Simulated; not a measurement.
**BH4+ (singlet): inputs that go wrong at distance B1–H3 = 1.091 Å**

2 inputs are run for BH4+ (singlet) as typed; the log has to tell whether the result can be used and what must change.

Method: the settings change from run to run; program: unnamed code, Gaussian basis.

21 further runs of the same task are left out: 1 for a mislabelled method, 15 that didn't finish, 5 set aside as unsound or not needed.

### 1 What is computed

The geometry derives from a PBE0/def2-TZVP stationary point (not a proven minimum). One bond is set to the value named and the two fragments are kept rigid.

5 atoms, charge 1, spin multiplicity 1.

Atoms are counted from 1 here; the program's logs count them from 0.

Bond lengths: B1–H2 1.210 Å, B1–H3 1.091 Å, B1–H4 1.210 Å, B1–H5 1.210 Å. Angles: H2–B1–H3 90.0°, H2–B1–H4 90.0°, H2–B1–H5 180.0°, H3–B1–H4 180.0°, H3–B1–H5 90.0°, H4–B1–H5 90.0°.

### 2 Attempt 1

Input file in.yaml:

```yaml
crystal:
  periodic: [false, false, false]
  atoms:
    - {symbol: B, position_ang: [-0.000143, -0.005684, 0.005759]}
    - {symbol: H, position_ang: [-0.015726, 0.855741, 0.855593]}
    - {symbol: H, position_ang: [-0.019366, -0.771952, 0.782126]}
    - {symbol: H, position_ang: [0.021180, 0.844284, -0.855411]}
    - {symbol: H, position_ang: [0.015440, -0.867109, -0.844075]}
basis:
  gaussian: {orbitals: cc-pVDZ}
total_charge: 1
correlation: {method: fic_mrcisd_q, electrons: outside_noble_gas, active_space: {window: {electrons: 2, orbitals: 2}, states: [{multiplicity: 1, weights: [1, 1]}], root: 2}}
scf: {lower_state_search: light}
```

Launch:

```sh
dft run in.yaml --threads 1 --pin off --events-out ev --progress --plain --max-ram 2393MiB
```

What it wrote:

```text
Error: the active space averages no state 2, counted from zero
```

It took 0.03 s on 1 thread of Intel Xeon Platinum 8375C at 2.90GHz, shared host.

What is wrong: The run was refused. The root asked for lies beyond the states averaged. To mend it, average more states or name a lower root.

### 3 Attempt 2

Input file in.yaml:

```yaml
crystal:
  periodic: [false, false, false]
  atoms:
    - {symbol: B, position_ang: [-0.000143, -0.005684, 0.005759]}
    - {symbol: H, position_ang: [-0.015726, 0.855741, 0.855593]}
    - {symbol: H, position_ang: [-0.019366, -0.771952, 0.782126]}
    - {symbol: H, position_ang: [0.021180, 0.844284, -0.855411]}
    - {symbol: H, position_ang: [0.015440, -0.867109, -0.844075]}
basis:
  gaussian: {orbitals: aug-cc-pVTZ}
total_charge: 1
correlation: {method: fci, electrons: all}
scf: {lower_state_search: off}
```

The command is unchanged.

What it wrote:

```text
Functional definition: HF
  name "HF"
  cite "Fock, Z. Phys. 61, 126 (1930) doi:10.1007/BF01340294"
  parent pbe
  exchange = exact_x
  correlation = 0
these checks for a lower state are left out or cut short: stability, starts, cluster_reference, orbital_swaps, neighbouring_geometries, increment
1594 factors; integrals over basis functions are off by at most 2.4e-7 eV
mean field evaluation 1: about -722.0518 eV, gradient 1.4e1 eV
mean field evaluation 2: about -722.0515 eV, gradient 1.4e1 eV
mean field evaluation 4: about -722.6526 eV, gradient 5.4e-1 eV
mean field evaluation 8: about -722.6537 eV, gradient 1.2e-4 eV
mean field -722.65373283 eV, -26.5570348491 hartree, gradient 2.4e-6 eV, S^2 0.000000; 0 other end points of the search recorded, 0 dependent functions left out
reference -722.65373283 eV, -26.5570348491 hartree; 4, 4 occupied and 134, 134 virtual orbitals, 1594 factors
Error: with its determinants' occupation strings and the model space of its search, the run needs 2.37 GiB of memory, and 2.33 GiB are given
refused for memory
```

Run time: 14 s. Hardware: 1 thread of Intel Xeon Platinum 8375C at 2.90GHz, shared host; peak memory 2.9 GiB.

Diagnosis: The run was refused for memory. The method is too large for the memory allowed. To mend it, freeze cores, shrink the basis or take a lower level.

### 4 How the runs ended

| attempt | level | ended | cause | time |
| --- | --- | --- | --- | --- |
| 1 | MRCISD+Q(2,2)/cc-pVDZ | refused | the root asked for lies beyond the states averaged | 0.03 s |
| 2 | FCI/aug-cc-pVTZ | out of memory | the method is too large for the memory allowed | 14 s |

1 refused, 1 out of memory.
